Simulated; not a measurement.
HfN (rock salt, Fm-3m), LDA in a plane-wave PAW code, all energies at zero smearing, with the estimated change up to a 700 eV cutoff added, with one set of potentials and settings (totals compare only within such a set). Cell of 2 atoms (1 N, 1 Hf): -15854.656 eV.

| element | reference phase | E (eV/atom) |
|---|---|---|
| N | P4_2/mnm, 4 atoms in the cell | -373.6497 |
| Hf | P6_3/mmc, 2 atoms in the cell | -15476.8591 |

Formation energy per atom, worked out: (-15854.656 − 1×(-373.6497) − 1×(-15476.8591))/2 = -2.074 eV/atom (-200 kJ per mol of atoms), at 0 K, without zero-point energy or fitted corrections.

Measured, for comparison: ΔH_f (eV/atom) -1.94 [room temperature; 298 K; as given in Rico Friedrich, Stefano Curtarolo, The Journal of Chemical Physics (2024), arXiv:2310.18187] against -2.07. The calculation is for a static lattice.

The LDA relaxation kept the symmetry of its start; of distortions, only those at the zone centre were tested. The run is not spin-polarised. The references are the lowest solids computed at this level, not always the standard phases (solids in place of the gases). Spin–orbit coupling is left out wherever it is not named.

Potentials: the later of the program's two PAW sets.
